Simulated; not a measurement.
# Lattice thermal conductivity of ZnS (zinc blende, F-43m)

Method: the phonon Boltzmann equation with three-phonon and isotope scattering; r2SCAN functional, plane-wave PAW; third-order constants from a 54-atom supercell out to 4.9 Å, harmonic mesh 6×6×6, k mesh 6×6×6, scattering mesh 17×17×17. Another polymorph of this substance is known too; which is more stable was not tested here. Dynamical quadrupoles are not included, which affects long acoustic waves in this non-centrosymmetric crystal.

```tsv
T (K)	κ (W/m/K)	κ, relaxation time	coherences (mean)
100	160	160	0.012
150	91	90	0.023
200	65	64	0.032
250	51	50	0.040
300	42	41	0.047
400	32	31	0.060
500	26	25	0.071
600	22	21	0.082
800	17	16	0.10
```

| Item | Result |
|---|---|
| mean free path below which half of κ is carried at 300 K | 330 nm |
| highest phonon frequency | 10.3 THz |
| exponent n of κ ∝ T⁻ⁿ above 300 K | 0.95 |

Computed at 300 K against measurement: lattice thermal conductivity 42 computed, 27 measured W/(m K) (+56 %; Cormac Toher, Corey Oses, Jose J. Plata et al., Physical Review Materials (2017), arXiv:1611.05714).  

The result is for a perfect infinite crystal and omits four-phonon processes.

No phase change or melting is allowed for: the numbers belong to this structure as given.
